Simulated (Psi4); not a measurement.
# revPBE/def2-SVPD run of CHCl2F (dichlorofluoromethane)

What is the energy change on altering one bond length of CHCl2F (dichlorofluoromethane) at revPBE/def2-SVPD? 

Program for the calculation: Psi4 1.11.

1 further run of the same task is left out (set aside as unsound or not needed).

**What was measured.**

NIST CCCBDB quotes, for the gas: dipole moment 1.29 D.

The results are compared with them further down.

### Step 1. The structure to begin with

CHCl2F has 5 atoms, charge 0, and is taken as a singlet. SMILES: `FC(Cl)Cl`. Geometry: relaxed at PBE0-D4/def2-TZVP.

Bond lengths: F1–C2 1.340 Å, C2–Cl3 1.759 Å, C2–Cl4 1.759 Å, C2–H5 1.088 Å. Angles: F1–C2–Cl3 109.4°, F1–C2–Cl4 109.4°, Cl3–C2–Cl4 111.6°, F1–C2–H5 109.7°, Cl3–C2–H5 108.4°, Cl4–C2–H5 108.4°.

### Step 2. A single-point energy at revPBE/def2-SVPD

Contents of input.in:

```
memory 1.6 GB

molecule m {
  0 1
  F     -1.11607225     0.25038871     2.32511902
  C      0.01209425     0.18783878     0.05801459
  Cl     2.75881117    -1.67580913     0.23980625
  Cl    -2.11724915    -0.99248416    -2.20549936
  H      0.55671332     2.09079298    -0.49605311
  units au
  symmetry c1
}

set {
  basis def2-SVPD
  reference rks
  puream true
  e_convergence 1e-09
  d_convergence 1e-08
  scf_type pk
  dft_radial_points 99
  dft_spherical_points 590
}

energy_value, wavefunction = energy("revpbe", return_wfn=True)
print_variables()
```

Run with:

```bash
$ psi4 -n 1 input.in input.out
```

input.out:

```text
[...]
  Running in c1 symmetry.
[...]
  Nuclear repulsion =  211.954260614538413
[...]
  Multiplicity = 1
[...]
  Nalpha       = 25
  Nbeta        = 25
[...]
    Number of basis functions: 105
[...]
   @RKS iter   1: -1058.29373061993874    7.83271e-02   3.45564e-03 DIIS/ADIIS
[...]
   @RKS iter  11: -1058.35475540989387   -4.09273e-12   5.64150e-09 DIIS
[...]
    Orbital Energies [Eh]
    ---------------------
    Doubly Occupied:
       1A   -100.695996     2A   -100.695939     3A    -24.334023
       4A    -10.112484     5A     -9.216198     6A     -9.216157
       7A     -7.042325     8A     -7.042311     9A     -7.030223
      10A     -7.030221    11A     -7.029999    12A     -7.029980
      13A     -1.160990    14A     -0.845728    15A     -0.782549
      16A     -0.619434    17A     -0.522825    18A     -0.489185
      19A     -0.480355    20A     -0.372181    21A     -0.370522
      22A     -0.322460    23A     -0.301291    24A     -0.298691
      25A     -0.286812
[...]
  @RKS Final Energy: -1058.35475540989387
   => Energetics <=
    Nuclear Repulsion Energy =            211.9542606145384127
    One-Electron Energy =               -1882.3078167968026264
    Two-Electron Energy =                 684.4577258754048898
    DFT Exchange-Correlation Energy =     -72.4589251030346446
    Empirical Dispersion Energy =           0.0000000000000000
    VV10 Nonlocal Energy =                  0.0000000000000000
    Total Energy =                      -1058.3547554098938690
[...]
 Multipole Moments:
 ------------------------------------------------------------------------------------
     Multipole            Electronic (a.u.)      Nuclear  (a.u.)        Total (a.u.)
 ------------------------------------------------------------------------------------
 L = 1.  Multiply by 2.5417464519 to convert [e a0] to [Debye]
 Dipole X            :         -0.4011493            0.5410048            0.1398556
 Dipole Y            :         -0.9839616            1.4021284            0.4181668
 Dipole Z            :          0.5248698           -0.6868901           -0.1620203
 Magnitude           :                                                    0.4697591
[...]
```

Wall time 24 s (1 thread of Intel Xeon Platinum 8259CL at 2.50GHz (Skylake/Cascade Lake), shared host); peak memory 0.63 GiB.

### Step 3. The distorted shape at the same level

Contents of calc.py:

```python
import psi4

psi4.set_memory(1600000000)
psi4.set_num_threads(1)
psi4.core.set_output_file('run.log', False)

molecule = psi4.geometry("""
0 1
F     -0.889116     0.149051     1.830283
C      0.006400     0.099400     0.030700
Cl     1.459900    -0.886800     0.126900
Cl    -1.120400    -0.525200    -1.167100
H      0.294600     1.106400    -0.262500
symmetry c1
""")

psi4.set_options({
    'basis': 'def2-SVPD',
    'puream': True,
    'e_convergence': 1e-09,
    'd_convergence': 1e-08,
    'scf_type': 'pk',
    'dft_radial_points': 99,
    'dft_spherical_points': 590,
})

E, wfn = psi4.energy("revpbe", molecule=molecule, return_wfn=True)
psi4.oeprop(wfn, "DIPOLE", "QUADRUPOLE", "WIBERG_LOWDIN_INDICES", title="REVPBE")
print(f'total energy {E:.8f} hartree = {E * 27.211386:.5f} eV')
```

Run with:

```bash
$ python calc.py
```

run.log:

```text
[...]
  Running in c1 symmetry.
[...]
  Nuclear repulsion =  193.149095554603633
[...]
  Multiplicity = 1
[...]
  Nalpha       = 25
  Nbeta        = 25
[...]
    Number of basis functions: 105
[...]
   @RKS iter   1: -1058.13830757441087   -1.78916e-01   5.26390e-03 ADIIS/DIIS
[...]
   @RKS iter  13: -1058.27866465328566   -6.59384e-12   3.70686e-09 DIIS
[...]
    Orbital Energies [Eh]
    ---------------------
    Doubly Occupied:
       1A   -100.735058     2A   -100.734996     3A    -24.239315
       4A    -10.126473     5A     -9.253593     6A     -9.253549
       7A     -7.079896     8A     -7.079883     9A     -7.068594
      10A     -7.068577    11A     -7.066709    12A     -7.066686
      13A     -0.964680    14A     -0.879274    15A     -0.808274
      16A     -0.623489    17A     -0.480658    18A     -0.462881
      19A     -0.413673    20A     -0.336569    21A     -0.334649
      22A     -0.316758    23A     -0.316539    24A     -0.286755
      25A     -0.285287
[...]
  @RKS Final Energy: -1058.27866465328566
   => Energetics <=
    Nuclear Repulsion Energy =            193.1490955546036332
    One-Electron Energy =               -1844.7549087284162397
    Two-Electron Energy =                 665.5979161386949272
    DFT Exchange-Correlation Energy =     -72.2707676181679659
    Empirical Dispersion Energy =           0.0000000000000000
    VV10 Nonlocal Energy =                  0.0000000000000000
    Total Energy =                      -1058.2786646532856594
[...]
 Multipole Moments:
 ------------------------------------------------------------------------------------
     Multipole            Electronic (a.u.)      Nuclear  (a.u.)        Total (a.u.)
 ------------------------------------------------------------------------------------
 L = 1.  Multiply by 2.5417464519 to convert [e a0] to [Debye]
 Dipole X            :         -0.0592298            0.7204294            0.6611995
 Dipole Y            :         -1.2944359            1.3921803            0.0977445
 Dipole Z            :         -0.2436849           -1.0474528           -1.2911377
 Magnitude           :                                                    1.4538828
 L = 2.  Multiply by 1.3450342976 to convert [e a0^2] to [Debye ang]
 Quadrupole XX       :       -257.5525037          231.0655516          -26.4869522
 Quadrupole XY       :         49.4351876          -48.7745418            0.6606458
[...]
```

The script printed:

```text
total energy -1058.27866465 hartree = -28797.22924 eV
```

It took 23 s on 1 thread of Intel Xeon Platinum 8259CL at 2.50GHz (Skylake/Cascade Lake), shared host; peak memory 0.63 GiB.

### Step 4. Outcome

At revPBE/def2-SVPD:

```
                                                         quantity           value
                                        first shape: total energy  -1058.35476 Eh
                                       first shape: dipole moment          1.19 D
                                         first shape: HOMO energy        -7.80 eV
                                         first shape: LUMO energy        -1.51 eV
                                       first shape: HOMO–LUMO gap         6.29 eV
                                    distorted shape: total energy  -1058.27866 Eh
                                   distorted shape: dipole moment          3.70 D
                                     distorted shape: HOMO energy        -7.76 eV
                                     distorted shape: LUMO energy        -4.81 eV
                                   distorted shape: HOMO–LUMO gap         2.95 eV
energy change with the F1–C2 bond stretched from 1.340 to 2.011 Å        2.071 eV
```

What this shows: One bond (distorted shape) is far stretched, which a spin-restricted single reference describes badly; a broken-symmetry solution may lie lower. With the F1–C2 bond stretched from 1.340 to 2.011 Å the energy rises by 2.07 eV (48 kcal/mol). The first shape isn't relaxed at this level, so the change isn't measured from a minimum. A restricted reference can't describe the breaking bond well at this length. Experiment gives 1.29 D for the dipole moment (NIST CCCBDB), so the computed value is 0.10 D (7 %) too low.
